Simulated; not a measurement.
According to DFT-LDA with PAW potentials, Pd in the fcc (Cu type) structure (Fm-3m) relaxes to a = 3.839 Å. Pd has 12 nearest neighbours from 2.71 Å (cuboctahedral).

Electronic character: metallic (no gap).

The bulk modulus is 227 GPa. The relaxed-ion elastic constants in GPa are C11 = 275, C12 = 204, C44 = 92.6. The elastic constants imply a Debye temperature near 312 K.

Measured, for comparison: a (Å) 3.876 [static lattice; 0 K; as given in Daniel Mejia-Rodriguez, S. B. Trickey, Physical review. B. (2018), arXiv:1807.09216] against 3.839; B₀ (GPa) 195 [static lattice; 0 K; as given in Vázquez-Parga, Fernández-Martínez, Viñes, J. Chem. Theory Comput. (2023), doi:10.1021/acs.jctc.3c00612] against 227; C11 (GPa) 234 [0 K or low temperature; 0 K; as given in Cristiano Malica, Andrea Dal Corso, Journal of Physics Condensed Matter (2021), arXiv:2109.00459] against 275. The calculation is for a static lattice.

The cell was relaxed with LDA under the symmetry of its start. No spin polarisation was allowed. As this level gives no gap, shear constants depend on the k-mesh and smearing (Fermi–Dirac, 0.1 eV here). On the denser mesh and wider smearing of the elastic run this cell carries a stress of 0.4 GPa. Scalar-relativistic: spin–orbit coupling is off unless named, which matters more the heavier the elements.

Potentials: the later of the program's two PAW sets.
